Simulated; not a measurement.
### Question
GaS in space group P6_3/mmc (No. 194; Ga on 4f, S on 4f) is relaxed with PBE+D3(BJ) (plane waves, PAW). What lattice parameters of the conventional cell result?

### Answer
a = 3.591 Å, c = 15.447 Å.

### Question
Give the free coordinates with the occupied sites.

### Answer
In one choice of origin and axes:

```json
[
 {"atom": "Ga", "site": "4f", "symmetry": "3m.", "x": "0.3333", "y": "0.6667", "z": "0.1708"},
 {"atom": "S", "site": "4f", "symmetry": "3m.", "x": "0.6667", "y": "0.3333", "z": "0.1003"}
]
```

### Question
Is it a metal or does it have a gap at this level?

### Answer
A gap of 1.56 eV, indirect.

Measured, for comparison: gap (eV) 2.50 [compiled measured gap; temperature not stated; as given in Manish Kothakonda, Aaron D. Kaplan, Eric B. Isaacs et al., ACS Materials Au (2022), arXiv:2208.02841] against 1.56 (1.55 with spin–orbit coupling); HSE06 2.25. The calculation is for a static lattice.

The PBE+D3(BJ) relaxation kept the symmetry of its start. Scalar-relativistic: spin–orbit coupling is off unless named, which matters more the heavier the elements.

Potentials: the later of the program's two PAW sets.
